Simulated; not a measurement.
Sb$_{2}$Pt:
```
CELL_PARAMETERS angstrom
      6.42063     0.00000     0.00000
      0.00000     6.42063     0.00000
      0.00000     0.00000     6.42063
ATOMIC_POSITIONS crystal
  Pt 0.00000 0.00000 0.00000
  Pt 0.50000 0.00000 0.50000
  Pt 0.50000 0.50000 0.00000
  Pt 0.00000 0.50000 0.50000
  Sb 0.37469 0.37469 0.37469
  Sb 0.12531 0.62531 0.87469
  Sb 0.87469 0.12531 0.62531
  Sb 0.62531 0.87469 0.12531
  Sb 0.62531 0.62531 0.62531
  Sb 0.87469 0.37469 0.12531
  Sb 0.12531 0.87469 0.37469
  Sb 0.37469 0.12531 0.87469
```

Relaxed with LDA. Special points in fractions of this cell's reciprocal vectors: Γ (0.000, 0.000, 0.000); X (0.000, 0.500, 0.000); M (0.500, 0.500, 0.000); R (0.500, 0.500, 0.500); X1 (0.500, 0.000, 0.000).

**Question.** List the band energies nearest the Fermi level at these points for DFT-LDA with PAW potentials.

**Answer.** In eV from the Fermi level; about four levels below and three above (degenerate sets whole), none deeper than 8.9 eV; points with the same levels are listed once.

```tsv
k	below	above
Γ	-0.55 -0.55 -0.55 -0.01 -0.01 -0.01	0.85 3.30 3.30 3.30
X	-1.47 -1.47 -0.66 -0.66	0.78 0.78 1.53 1.53
M	-0.77 -0.77 -0.77 -0.77	1.74 1.74 1.74 1.74
R	-0.05 -0.05 -0.05 -0.05	2.63 2.63 2.63 2.63
```

Space group Pa-3. The LDA relaxation kept the symmetry of its start; of distortions, only those at the zone centre were tested. No spin polarisation was allowed. The measured gap is 0.11 eV (0 K or low temperature; as given in Y. Saeed, N. Singh, D. Parker et al., Journal of Applied Physics (2013), arXiv:1402.4256), which this level misses. The Fermi level of a semimetal is unsure by some 0.05 eV on such meshes. Scalar-relativistic: spin–orbit coupling is off unless named, which matters more the heavier the elements.

Potentials: the later of the program's two PAW sets.
